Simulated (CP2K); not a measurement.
# C2H7N (dimethylamine) at B3LYP/6-31G(d) (spherical functions), part 2 of 2

CP2K 2026.2.

### Step 3. The triplet

File calc.inp:

```
&GLOBAL
    PROJECT calc
    RUN_TYPE ENERGY
    PRINT_LEVEL MEDIUM
&END

&FORCE_EVAL
    METHOD QUICKSTEP
    &DFT
        BASIS_SET_FILE_NAME ./6_31gs.basis
        POTENTIAL_FILE_NAME POTENTIAL
        MULTIPLICITY 3
        UKS T
        ! Quickstep
        &QS
            METHOD GAPW
            EPS_DEFAULT 1.0E-10
        &END
        ! plane-wave cutoff in Ry
        &MGRID
            CUTOFF 280
            REL_CUTOFF 50
            NGRIDS 4
        &END
        ! isolated system
        &POISSON
            PERIODIC NONE
            POISSON_SOLVER MULTIPOLE
        &END
        ! self-consistent field
        &SCF
            SCF_GUESS ATOMIC
            EPS_SCF 1.0E-06
            MAX_SCF 50
            &OT
                MINIMIZER DIIS
                PRECONDITIONER FULL_ALL
            &END
            &OUTER_SCF
                EPS_SCF 1.0E-06
                MAX_SCF 10
            &END
        &END
        &XC
            &XC_FUNCTIONAL
                &HYB_GGA_XC_B3LYP
                &END
            &END
            &HF
                FRACTION 0.2
                &SCREENING
                    EPS_SCHWARZ 1.0E-10
                &END
                &MEMORY
                    MAX_MEMORY 1050
                &END
            &END
        &END
        &PRINT
            &MOMENTS
                PERIODIC F
                REFERENCE COM
                MAX_MOMENT 1
            &END
            &MO_CUBES
                NLUMO 3
                NHOMO -1
                WRITE_CUBE F
            &END
            &LOWDIN ON
            &END
            &HIRSHFELD OFF
            &END
            &MO_MOLDEN ON
                NDIGITS 8
                NLUMO 3
            &END
        &END
    &END
    ! atoms, cell and kinds
    &SUBSYS
        ! box in angstrom
        &CELL
            ABC 10.5 9.6 10.1
            PERIODIC NONE
        &END
        &COORD
            C     -0.856700     0.407300    -0.748800
            N     -0.459900    -0.174400     0.512500
            C      0.945800    -0.503900     0.558500
            H     -1.910600     0.690500    -0.714000
            H     -0.740700    -0.334800    -1.544500
            H     -0.268400     1.295100    -1.038900
            H     -0.689100     0.456900     1.268600
            H      1.158300    -1.294800    -0.167100
            H      1.207400    -0.885700     1.547500
            H      1.613700     0.343700     0.326200
        &END
        &TOPOLOGY
            &CENTER_COORDINATES
            &END
        &END
        &KIND C
            BASIS_SET 6-31Gs
            POTENTIAL ALL
            LEBEDEV_GRID 194
            RADIAL_GRID 100
        &END
        &KIND N
            BASIS_SET 6-31Gs
            POTENTIAL ALL
            LEBEDEV_GRID 194
            RADIAL_GRID 100
        &END
        &KIND H
            BASIS_SET 6-31Gs
            POTENTIAL ALL
            LEBEDEV_GRID 194
            RADIAL_GRID 100
        &END
    &END
&END
```

The run is started by

```bash
$ OMP_NUM_THREADS=1 cp2k.psmp calc.inp > calc.out
```

Standard output:

```text
CP2K| version string:                                       CP2K version 2026.2
 CP2K| Input file name                                                  calc.inp

 GLOBAL| Basis set file name                                      ./6_31gs.basis
 GLOBAL| Potential file name                                           POTENTIAL
 GLOBAL| Coordinate file name                                      __STD_INPUT__
 GLOBAL| Method name                                                        CP2K
 GLOBAL| Project name                                                       calc
 GLOBAL| Run type                                                         ENERGY
 GLOBAL| FFT library                                                       FFTW3
 GLOBAL| Diagonalization library                                       ScaLAPACK
 GLOBAL| Global print level                                               MEDIUM
 GLOBAL| Total number of message passing processes                             1
 GLOBAL| Number of threads for this process                                    1
 GLOBAL| CPU model name                                                  UNKNOWN

 CELL| Volume [angstrom^3]:                                          1018.080000
 CELL| Vector a [angstrom]:      10.500     0.000     0.000   |a| =    10.500000
 CELL| Vector b [angstrom]:       0.000     9.600     0.000   |b| =     9.600000
 CELL| Vector c [angstrom]:       0.000     0.000    10.100   |c| =    10.100000
 CELL| Angle (b,c), alpha [degree]:                                    90.000000
 CELL| Angle (a,c), beta  [degree]:                                    90.000000
 CELL| Angle (a,b), gamma [degree]:                                    90.000000
 CELL| Numerically orthorhombic:                                             YES
 CELL| Periodicity                                                          NONE

 GENERATE|  Preliminary Number of Bonds generated:                             0
 GENERATE|  Achieved consistency in connectivity generation.

 PW_GRID| Information for grid number                                          1
 PW_GRID| Cutoff [a.u.]                                                     28.9
 PW_GRID| spherical cutoff:                                                   NO
 PW_GRID|   Bounds   1              0      49                Points:          50
 PW_GRID|   Bounds   2              0      49                Points:          50
 PW_GRID|   Bounds   3              0      49                Points:          50
 PW_GRID| Volume element (a.u.^3)  0.5496E-01     Volume (a.u.^3)      6870.3445
 PW_GRID| Grid span                                                    HALFSPACE

 DFT| Spin unrestricted (spin-polarized) Kohn-Sham calculation               UKS
 DFT| Multiplicity                                                             3
 DFT| Number of spin states                                                    2
 DFT| Charge                                                                   0
 DFT| Self-interaction correction (SIC)                                       NO
 DFT| Cutoffs: density                                              1.000000E-10
 DFT|          gradient                                             1.000000E-10
 DFT|          tau                                                  1.000000E-10
 DFT|          cutoff_smoothing_range                               0.000000E+00
 DFT| XC density smoothing                                                  NONE
 DFT| XC derivatives                                                          PW

 FUNCTIONAL| HYB_GGA_XC_B3LYP:
 FUNCTIONAL| {scale=1.000, spin-polarized}

[... 242 lines left out ...]
  Step     Update method      Time    Convergence         Total energy    Change
[... 4 lines left out ...]
  Decoupling Energy:                                               0.0008436420
[... 3 lines left out ...]
  Decoupling Energy:                                               0.0006167578
[... 3 lines left out ...]
  Decoupling Energy:                                               0.0005224418
[... 3 lines left out ...]
  Decoupling Energy:                                               0.0004379622
[... 3 lines left out ...]
  Decoupling Energy:                                               0.0002616028
[... 3 lines left out ...]
  Decoupling Energy:                                               0.0001520669
[... 3 lines left out ...]
  Decoupling Energy:                                               0.0001863695
[... 3 lines left out ...]
  Decoupling Energy:                                               0.0001959807
[... 3 lines left out ...]
  Decoupling Energy:                                               0.0002033211
[... 3 lines left out ...]
  Decoupling Energy:                                               0.0002075137
[... 3 lines left out ...]
  Decoupling Energy:                                               0.0002115231
[... 3 lines left out ...]
  Decoupling Energy:                                               0.0002149945
[... 3 lines left out ...]
  Decoupling Energy:                                               0.0002473020
[... 3 lines left out ...]
  Decoupling Energy:                                               0.0002147810
[... 3 lines left out ...]
  Decoupling Energy:                                               0.0002038159
[... 3 lines left out ...]
  Decoupling Energy:                                               0.0001982744
[... 3 lines left out ...]
  Decoupling Energy:                                               0.0001914957
[... 3 lines left out ...]
  Decoupling Energy:                                               0.0001771947
[... 3 lines left out ...]
  Decoupling Energy:                                               0.0001688105
[... 3 lines left out ...]
  Decoupling Energy:                                               0.0001409646
[... 3 lines left out ...]
  Decoupling Energy:                                               0.0001669020
[... 3 lines left out ...]
  Decoupling Energy:                                               0.0001824560
[... 3 lines left out ...]
  Decoupling Energy:                                               0.0001758660
[... 3 lines left out ...]
  Decoupling Energy:                                               0.0002196563
[... 3 lines left out ...]
  Decoupling Energy:                                               0.0001896134
[... 14 lines left out ...]
  Hartree energy:                                              43.98557235474463
[... 1 line left out ...]
  Hartree-Fock Exchange energy:                                -3.87672175791832
[... 6 lines left out ...]
  outer SCF iter =    1 RMS gradient =   0.83E-03 energy =       -134.9039245398
[... 14 lines left out ...]
  Decoupling Energy:                                               0.0001955701
[... 3 lines left out ...]
  Decoupling Energy:                                               0.0001269576
[... 3 lines left out ...]
  Decoupling Energy:                                               0.0001256858
[... 3 lines left out ...]
  Decoupling Energy:                                               0.0001238216
[... 3 lines left out ...]
  Decoupling Energy:                                               0.0001240313
[... 3 lines left out ...]
  Decoupling Energy:                                               0.0001239594
[... 4 lines left out ...]
  *** SCF run converged in    12 steps ***
[... 11 lines left out ...]
  Hartree energy:                                              43.97205829413819
[... 1 line left out ...]
  Hartree-Fock Exchange energy:                                -3.87535940228763
[... 1 line left out ...]
  GAPW| Exc from hard and soft atomic rho1:                    -9.21781511328363
  GAPW| local Eh = 1 center integrals:                        -24.45299894642071

  Total energy:                                              -134.91109085713526

  outer SCF iter =    2 RMS gradient =   0.50E-06 energy =       -134.9110908571
  outer SCF loop converged in   2 iterations or   62 steps

  Using OT eigensolver for additional unoccupied orbitals spin            1
  Lowest Eigenvalues of the unoccupied subspace spin            1
 -----------------------------------------------------
 WARNING : did not converge in ot_eigensolver
 number of iterations          299  exceeded maximum
 current gradient / target gradient   4.6484036580404455E-004  /    1.0000000000000001E-005
       0.10200496      0.13356204      0.14177626

  Using OT eigensolver for additional unoccupied orbitals spin            2
  Lowest Eigenvalues of the unoccupied subspace spin            2
 -----------------------------------------------------
 WARNING : did not converge in ot_eigensolver
 number of iterations          299  exceeded maximum
 current gradient / target gradient   2.2848594808494964E-004  /    1.0000000000000001E-005
      -0.17810401      0.08486658      0.12742052

 MO_MOLDEN| Writing      3 unoccupied orbitals to molden file

  Integrated spin density:                                          2.0000005395
  Integrated absolute spin density:                                 2.0488535785
  Ideal and single determinant S**2 :                    2.000000       2.003817

 !-----------------------------------------------------------------------------!
                     Mulliken Population Analysis

 #  Atom  Element  Kind  Atomic population (alpha,beta) Net charge  Spin moment
       1     C        1         3.194112     3.149672    -0.343784     0.044439
       2     N        2         3.859286     3.145548    -0.004834     0.713738
       3     C        1         3.194054     3.149612    -0.343666     0.044441
[... 6 lines of this table left out ...]
      10     H        3         0.504719     0.346714     0.148567     0.158005
 # Total charge and spin       14.000000    12.000000     0.000000     2.000000

 !-----------------------------------------------------------------------------!

 LOWDIN POPULATION ANALYSIS

 #  Atom  Element  Kind  Atomic population (alpha,beta) Net charge  Spin moment
       1     C        1         3.241665     3.118824    -0.360489     0.122841
       2     N        2         4.017856     3.001067    -0.018922     1.016789
       3     C        1         3.241704     3.118839    -0.360543     0.122866
[... 6 lines of this table left out ...]
      10     H        3         0.483602     0.374791     0.141607     0.108811
 # Total charge and spin       14.000000    12.000000     0.000000     2.000000

 ELECTRIC/MAGNETIC MOMENTS
  Reference Point [Bohr]              9.99209664      8.93082385      9.73175617
  Charges
    Electronic=    -26.00000000    Core=    26.00000000    Total=     0.00000000
  Dipoles are based on the traditional operator.
  Dipole moment [Debye]
    X=  0.8631604E+00 Y= -0.8602221E+00 Z= -0.1793216E+01  Total=      2.1680990

  Eigenvalues of the occupied subspace spin            1
 ---------------------------------------------
     -14.43044077    -10.21669903    -10.21667442     -0.98747852
      -0.74030526     -0.67274065     -0.54805446     -0.50061310
      -0.49482307     -0.41646967     -0.39973676     -0.39143196
      -0.34092723      0.01258343
 Fermi Energy [eV] :    0.342413

  Eigenvalues of the occupied subspace spin            2
 ---------------------------------------------
     -14.40700100    -10.21538453    -10.21535652     -0.94608893
      -0.73069386     -0.64658410     -0.52258426     -0.47439421
      -0.46341868     -0.40581702     -0.38855531     -0.38472123
 Fermi Energy [eV] :  -10.468797

  Using OT eigensolver for additional unoccupied orbitals spin            1
  Lowest Eigenvalues of the unoccupied subspace spin            1
 -----------------------------------------------------
 WARNING : did not converge in ot_eigensolver
 number of iterations          299  exceeded maximum
 current gradient / target gradient   4.6484044786756644E-004  /    1.0000000000000001E-005
       0.10200496      0.13356204      0.14177626

  Using OT eigensolver for additional unoccupied orbitals spin            2
  Lowest Eigenvalues of the unoccupied subspace spin            2
 -----------------------------------------------------
 WARNING : did not converge in ot_eigensolver
 number of iterations          299  exceeded maximum
 current gradient / target gradient   2.2847244014157286E-004  /    1.0000000000000001E-005
      -0.17810396      0.08486653      0.12742055

 HOMO - LUMO gap [eV] :    2.433283
 HOMO - LUMO gap [eV] :    5.622342

 ENERGY| Total FORCE_EVAL ( QS ) energy [hartree]           -134.911090857135264

 MEMORY| Estimated peak process memory [MiB]                                 730

 -------------------------------------------------------------------------------
 ----                             MULTIGRID INFO                            ----
 -------------------------------------------------------------------------------
 count for grid        1:           4478          cutoff [a.u.]          140.00
 count for grid        2:            733          cutoff [a.u.]           46.67
 count for grid        3:            171          cutoff [a.u.]           15.56
 count for grid        4:             12          cutoff [a.u.]            5.19
 total gridlevel count  :           5394

 -------------------------------------------------------------------------------
 -                                                                             -
 -                                T I M I N G                                  -
 -                                                                             -
 -------------------------------------------------------------------------------
 SUBROUTINE                       CALLS  ASD         SELF TIME        TOTAL TIME
                                MAXIMUM       AVERAGE  MAXIMUM  AVERAGE  MAXIMUM
 CP2K                                 1  1.0    0.015    0.015  167.450  167.450
 qs_energies                          1  2.0    0.000    0.000  167.085  167.085
 scf_env_do_scf                       1  3.0    0.000    0.000  161.435  161.435
 scf_env_do_scf_inner_loop           62  4.0    0.007    0.007  155.328  155.328
 qs_ks_update_qs_env                 64  5.0    0.001    0.001  146.908  146.908
 rebuild_ks_matrix                   62  6.0    0.000    0.000  146.902  146.902
 qs_ks_build_kohn_sham_matrix        62  7.0    0.012    0.012  146.902  146.902
 qs_vxc_create                       62  8.0    0.001    0.001   86.404   86.404
 xc_vxc_pw_create                    62  9.0    0.857    0.857   86.403   86.403
 xc_functional_eval                1302 10.0    0.011    0.011   69.175   69.175
 libxc_lsd_eval                    1302 11.0   69.137   69.137   69.165   69.165
 xc_rho_set_and_dset_create          62 10.0    0.773    0.773   60.369   60.369
 fft_wrap_pw1pw2                   2118 10.4    0.044    0.044   55.309   55.309
 fft_wrap_pw1pw2_140               1368 11.9    0.300    0.300   53.476   53.476
 calculate_vxc_atom                  62  8.0    2.553    2.553   37.769   37.769
 -------------------------------------------------------------------------------

 -------------------------------------------------------------------------------
```

It took 2.8 min on 1 thread of Arm Neoverse V1, shared host; peak memory 0.71 GiB.

### Step 4. Summary of results

What follows sums up all 2 parts.

Level: B3LYP/6-31G* (spherical functions).

| quantity | value |
| --- | --- |
| singlet: total energy | -135.15918 Eh |
| singlet: dipole moment | 0.98 D |
| singlet: HOMO energy | -5.80 eV |
| singlet: LUMO energy | 2.42 eV |
| singlet: HOMO–LUMO gap | 8.21 eV |
| triplet: total energy | -134.91109 Eh |
| triplet: dipole moment | 2.17 D |
| triplet: HOMO energy (highest over α and β) | 0.34 eV |
| triplet: ⟨S²⟩ | 2.004 |
| vertical energy of the triplet above the singlet | 6.751 eV |

In words: At this shape the triplet lies 6.75 eV (651 kJ/mol) above the singlet. At B3LYP/6-31G*: The measured dipole moment is 1.03 D (NIST CCCBDB); the computed value is 0.05 D (4 %) too low.
